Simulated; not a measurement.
# BSiNH (doublet): correlated methods under varied settings, part 2 of 2

Gaussian basis; the settings change from run to run.

## (6) CCSDT on UHF/6-31G

Contents of in.yaml:

```yaml
crystal:
  periodic: [false, false, false]
  atoms:
    - {symbol: B, position_ang: [0.000000, -0.564500, 1.717940]}
    - {symbol: Si, position_ang: [0.000000, 0.370053, 0.040934]}
    - {symbol: N, position_ang: [0.000000, -0.439646, -1.417676]}
    - {symbol: H, position_ang: [0.000000, 1.852957, 0.133591]}
basis:
  gaussian: {orbitals: 6-31G}
magnetization: {spin_polarized: true, initial_magnetization: 1}
correlation: {method: ccsdt, electrons: outside_noble_gas}
scf: {lower_state_search: off}
output: {forces: true}
```

Run with:

```bash
dft run in.yaml --threads 1 --pin off --events-out ev --progress --plain --max-ram 2393MiB
```

The program printed:

```text
Functional definition: HF
  name "HF"
  cite "Fock, Z. Phys. 61, 126 (1930) doi:10.1007/BF01340294"
  parent pbe
  exchange = exact_x
  correlation = 0
these checks for a lower state are left out or cut short: starts, cluster_reference, orbital_swaps, neighbouring_geometries, increment
747 factors; integrals over basis functions are off by at most 7.1e-8 eV
mean field evaluation 1: about -10008.5605 eV, gradient 4.1e1 eV
mean field evaluation 2: about -10008.6184 eV, gradient 4.1e1 eV
mean field evaluation 4: about -10018.5880 eV, gradient 1.1e1 eV
mean field evaluation 8: about -10020.9637 eV, gradient 2.4e0 eV
mean field evaluation 16: about -10023.1681 eV, gradient 4.5e-1 eV
mean field -10023.18171533 eV, -368.3451340817 hartree, gradient 2.9e-6 eV, S^2 2.156771; 0 other end points of the search recorded, 0 dependent functions left out
7 core orbitals not correlated: weight in the atoms' cores, before any rotation towards them, 1.000 or more for the frozen orbitals, at most 0.000 for the correlated occupied ones
reference -10023.18171533 eV, -368.3451340817 hartree; 7, 6 occupied and 19, 20 virtual orbitals, 747 factors
second order -3.42438724 eV of doubles, -0.00000000 eV of singles
cycle   1  -3.96110102 eV  change   -5.4e-1 eV  update   1.1e-1
cycle   2  -4.43467860 eV  change   -4.7e-1 eV  update   6.4e-2
cycle   3  -4.75592611 eV  change   -3.2e-1 eV  update   5.5e-2
cycle   4  -4.90441257 eV  change   -1.5e-1 eV  update   3.8e-2
cycle   5  -5.02514421 eV  change   -1.2e-1 eV  update   2.9e-2
cycle   6  -5.11106087 eV  change   -8.6e-2 eV  update   2.0e-2
cycle   7  -5.16608503 eV  change   -5.5e-2 eV  update   1.6e-2
cycle   8  -5.20441702 eV  change   -3.8e-2 eV  update   1.2e-2
cycle   9  -5.22485816 eV  change   -2.0e-2 eV  update   9.3e-3
cycle  10  -5.24309987 eV  change   -1.8e-2 eV  update   7.8e-3
cycle  11  -5.25168736 eV  change   -8.6e-3 eV  update   6.6e-3
cycle  12  -5.25795361 eV  change   -6.3e-3 eV  update   6.1e-3
cycle  13  -5.26385687 eV  change   -5.9e-3 eV  update   5.4e-3
cycle  14  -5.26874107 eV  change   -4.9e-3 eV  update   4.6e-3
cycle  15  -5.27452677 eV  change   -5.8e-3 eV  update   3.8e-3
cycle  16  -5.28005422 eV  change   -5.5e-3 eV  update   3.4e-3
cycle  17  -5.28302178 eV  change   -3.0e-3 eV  update   2.6e-3
cycle  18  -5.28638152 eV  change   -3.4e-3 eV  update   2.2e-3
cycle  19  -5.28898699 eV  change   -2.6e-3 eV  update   1.8e-3
cycle  20  -5.29119506 eV  change   -2.2e-3 eV  update   1.3e-3
cycle  21  -5.29354891 eV  change   -2.4e-3 eV  update   1.2e-3
cycle  22  -5.29510545 eV  change   -1.6e-3 eV  update   9.0e-4
cycle  23  -5.29610426 eV  change   -1.0e-3 eV  update   7.1e-4
cycle  24  -5.29668399 eV  change   -5.8e-4 eV  update   5.3e-4
cycle  25  -5.29690251 eV  change   -2.2e-4 eV  update   4.2e-4
cycle  26  -5.29717126 eV  change   -2.7e-4 eV  update   3.9e-4
cycle  27  -5.29752691 eV  change   -3.6e-4 eV  update   2.6e-4
cycle  28  -5.29795657 eV  change   -4.3e-4 eV  update   2.5e-4
cycle  29  -5.29825148 eV  change   -2.9e-4 eV  update   1.8e-4
cycle  30  -5.29846385 eV  change   -2.1e-4 eV  update   1.5e-4
cycle  31  -5.29866153 eV  change   -2.0e-4 eV  update   1.4e-4
cycle  32  -5.29878325 eV  change   -1.2e-4 eV  update   1.1e-4
cycle  33  -5.29895458 eV  change   -1.7e-4 eV  update   1.0e-4
cycle  34  -5.29916558 eV  change   -2.1e-4 eV  update   8.6e-5
cycle  35  -5.29935020 eV  change   -1.8e-4 eV  update   7.5e-5
cycle  36  -5.29945352 eV  change   -1.0e-4 eV  update   6.2e-5
cycle  37  -5.29945910 eV  change   -5.6e-6 eV  update   4.9e-5
cycle  38  -5.29945719 eV  change    1.9e-6 eV  update   4.1e-5
cycle  39  -5.29944947 eV  change    7.7e-6 eV  update   3.4e-5
cycle  40  -5.29944441 eV  change    5.1e-6 eV  update   3.3e-5
cycle  41  -5.29944982 eV  change   -5.4e-6 eV  update   2.3e-5
cycle  42  -5.29944682 eV  change    3.0e-6 eV  update   1.8e-5
cycle  43  -5.29944447 eV  change    2.4e-6 eV  update   1.7e-5
cycle  44  -5.29944320 eV  change    1.3e-6 eV  update   1.4e-5
cycle  45  -5.29944130 eV  change    1.9e-6 eV  update   1.2e-5
cycle  46  -5.29944821 eV  change   -6.9e-6 eV  update   1.1e-5
cycle  47  -5.29946037 eV  change   -1.2e-5 eV  update   9.6e-6
cycle  48  -5.29946992 eV  change   -9.5e-6 eV  update   8.9e-6
cycle  49  -5.29947777 eV  change   -7.9e-6 eV  update   7.1e-6
cycle  50  -5.29948238 eV  change   -4.6e-6 eV  update   6.7e-6
cycle  51  -5.29948368 eV  change   -1.3e-6 eV  update   5.0e-6
cycle  52  -5.29948505 eV  change   -1.4e-6 eV  update   4.2e-6
cycle  53  -5.29948509 eV  change   -4.1e-8 eV  update   3.5e-6
cycle  54  -5.29948406 eV  change    1.0e-6 eV  update   3.0e-6
cycle  55  -5.29948240 eV  change    1.7e-6 eV  update   2.6e-6
cycle  56  -5.29948020 eV  change    2.2e-6 eV  update   2.1e-6
cycle  57  -5.29947788 eV  change    2.3e-6 eV  update   1.8e-6
cycle  58  -5.29947659 eV  change    1.3e-6 eV  update   1.6e-6
cycle  59  -5.29947526 eV  change    1.3e-6 eV  update   1.3e-6
cycle  60  -5.29947430 eV  change    9.6e-7 eV  update   1.2e-6
cycle  61  -5.29947373 eV  change    5.7e-7 eV  update   1.0e-6
cycle  62  -5.29947283 eV  change    9.0e-7 eV  update   9.1e-7
cycle  63  -5.29947208 eV  change    7.5e-7 eV  update   7.8e-7
cycle  64  -5.29947153 eV  change    5.5e-7 eV  update   6.8e-7
cycle  65  -5.29947120 eV  change    3.3e-7 eV  update   5.3e-7
cycle  66  -5.29947084 eV  change    3.6e-7 eV  update   4.4e-7
cycle  67  -5.29947068 eV  change    1.6e-7 eV  update   3.8e-7
cycle  68  -5.29947041 eV  change    2.8e-7 eV  update   2.9e-7
cycle  69  -5.29947016 eV  change    2.5e-7 eV  update   2.0e-7
cycle  70  -5.29947008 eV  change    8.0e-8 eV  update   1.6e-7
cycle  71  -5.29946997 eV  change    1.0e-7 eV  update   1.3e-7
the calculation of the forces begins
Total energy: -10028.48118530 eV, -368.5398860111 hartree
Atom 0 at     0.000000    -0.564500     1.717940 Å, force     0.000000    -1.671068     2.513953 eV/Å
Atom 1 at     0.000000     0.370053     0.040934 Å, force    -0.000000     2.388687    -0.442192 eV/Å
Atom 2 at     0.000000    -0.439646    -1.417676 Å, force    -0.000000    -1.414566    -2.070629 eV/Å
Atom 3 at     0.000000     1.852957     0.133591 Å, force    -0.000000     0.696947    -0.001132 eV/Å
Dipole moment:     0.000000     0.363094     0.452898 e Å
Checks for a lower state left out: starts, cluster_reference, orbital_swaps, neighbouring_geometries, increment
```

Run time: 1.7 min. Hardware: 1 thread of Arm Neoverse V2, shared host; peak memory 0.52 GiB.

From the report: ⟨S²⟩ of the determinant 2.157 (pure doublet: 0.75); correlation -5.2995 eV; T1 0.111; largest double amplitude 0.20. The determinant of CCSDT (⟨S²⟩ 2.16) is far from a pure spin state, so its energy mixes those of several spin states; high orders of coupled cluster remove much of that, low ones don't.

## (7) The runs in one table

 † marks a result that the program doubts.

| level | correlated | functions | energy (eV) | time |
| --- | --- | --- | --- | --- |
| MRCISD+Q(3,2)/STO-3G † | outside noble gas | 20 | -9910.0453 | 0.78 s |
| HF (ROHF)/6-31G* |  | 51 | -10023.7248 | 1.9 s |
| HF (ROHF)/cc-pVDZ |  | 51 | -10024.3834 | 2.8 s |
| CCSD on UHF/cc-pVDZ | outside noble gas | 51 | -10033.5428 | 40 s |
| CCSDT on UHF/6-31G | outside noble gas | 33 | -10028.4812 | 1.7 min |

## (8) Outcome

The summary covers parts 1 to 2.

```
quantity                           value
    runs                               5
quickest  MRCISD+Q(3,2)/STO-3G †, 0.78 s
 slowest     CCSDT on UHF/6-31G, 1.7 min
```

In words: Total energies in different bases, with other cores or another treatment of relativity can't be set against each other. CCSDT on UHF/6-31G took 132 times as long as MRCISD+Q(3,2)/STO-3G †; the jobs differ in more than the method.
